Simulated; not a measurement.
System: rock-salt CaTe. Method: Hartree–Fock (plane waves, PAW).

Numerical settings: plane-wave cutoff 460 eV, 8×8×8 k mesh, Fermi–Dirac smearing 0.01 eV, scalar-relativistic PAW data made under PBE.

Pressure at four volumes; x = ln(V/36.362 Å³). One pressure is withheld.

```json
[
 {"V (Å³/atom)": "34.544", "x": "-0.0513", "P (GPa)": "?"},
 {"V (Å³/atom)": "35.529", "x": "-0.0232", "P (GPa)": "0.794"},
 {"V (Å³/atom)": "36.362", "x": "0.0000", "P (GPa)": "-0.042"},
 {"V (Å³/atom)": "38.180", "x": "0.0488", "P (GPa)": "-1.561"}
]
```

Q: Pass a parabola P(x) through the three rows shown, estimate the bulk modulus and its pressure derivative near zero pressure, and predict the withheld pressure.

A: Slopes between the rows: (-0.042 − (0.794))/(0.0000 − (-0.0232)) = -36.03 and (-1.561 − (-0.042))/(0.0488 − (0.0000)) = -31.13 GPa. Their difference over the span 0.0720 is c = 4.90/0.0720 = 68.1 GPa, so P(x) = 0.794 + (-36.03)(x − (-0.0232)) + 68.1 (x − (-0.0232))(x − (0.0000)). At the middle row B = −dP/dx = −[-36.03 + 68.1 × 0.0232] = 34.5 GPa, and B′ = dB/dP = 2c/B = 3.9. At x = -0.0513 the parabola gives 1.905 GPa; the run gives 1.918 GPa. The Birch–Murnaghan fit to the energies at all volumes has B0 = 34.6 GPa and B′ = 4.2.

Measured, for comparison: bulk modulus 41.8 GPa (temperature not stated, not corrected to a static lattice; as tabulated in Roshan et al. (2021), arXiv:2110.13857). Computed (rounded) less measured: bulk modulus -17 %.

Note: the cell is over a tenth larger than the published one: the level's own overestimate first of all, though another phase or state, or a fault of the published cell, is possible.

Spin–orbit coupling is not included.
